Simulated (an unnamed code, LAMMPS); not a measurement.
# Rutile GeO2: properties by level of theory

Reference values: lattice constant a 4.397 Å (measured, temperature not stated, not corrected to a static lattice; as tabulated in Saito and Ono (2011), arXiv:1008.4998); lattice parameter c 2.862 Å (measured, room temperature, not corrected to a static lattice; as tabulated in Hiroi (2015), arXiv:1503.02262).

```json
[
 {"level (code)": "ionic model pedone2006 (rigid ions, LAMMPS)", "lattice constant a (Å)": "4.426", "lattice parameter c (Å)": "2.880"},
 {"level (code)": "ionic model woodley1999 (rigid ions, LAMMPS)", "lattice constant a (Å)": "4.306", "lattice parameter c (Å)": "2.971"},
 {"level (code)": "LDA (unnamed code)", "lattice constant a (Å)": "4.379", "lattice parameter c (Å)": "2.865"},
 {"level (code)": "PBEsol (unnamed code)", "lattice constant a (Å)": "4.428", "lattice parameter c (Å)": "2.884"},
 {"level (code)": "PBE-D4 (unnamed code)", "lattice constant a (Å)": "4.448", "lattice parameter c (Å)": "2.898"},
 {"level (code)": "rVV10 (unnamed code)", "lattice constant a (Å)": "4.495", "lattice parameter c (Å)": "2.933"}
]
```

Differences from the reference values (errors of the level alone only where the reference is corrected to a static lattice):

```json
[
 {"level": "ionic model pedone2006", "lattice constant a (%)": "+0.66", "lattice parameter c (%)": "+0.63"},
 {"level": "ionic model woodley1999", "lattice constant a (%)": "-2.07", "lattice parameter c (%)": "+3.81"},
 {"level": "LDA", "lattice constant a (%)": "-0.41", "lattice parameter c (%)": "+0.10"},
 {"level": "PBEsol", "lattice constant a (%)": "+0.71", "lattice parameter c (%)": "+0.77"},
 {"level": "PBE-D4", "lattice constant a (%)": "+1.16", "lattice parameter c (%)": "+1.26"},
 {"level": "rVV10", "lattice constant a (%)": "+2.23", "lattice parameter c (%)": "+2.48"}
]
```

Nearest: lattice constant a, not ranked (reference at room or unstated temperature); lattice parameter c, not ranked (reference at room or unstated temperature).

Empirical potentials (ionic model pedone2006, ionic model woodley1999) are fitted to chosen data: where that held the value shown, agreement is built in, and what lay outside the fit can be far off.

The unnamed code's density-functional and Hartree–Fock values are scalar-relativistic unless marked +SOC, with PAW data made under PBE.

Differences are worked out from the printed values.

The unnamed code is a quantum-chemistry and plane-wave program.
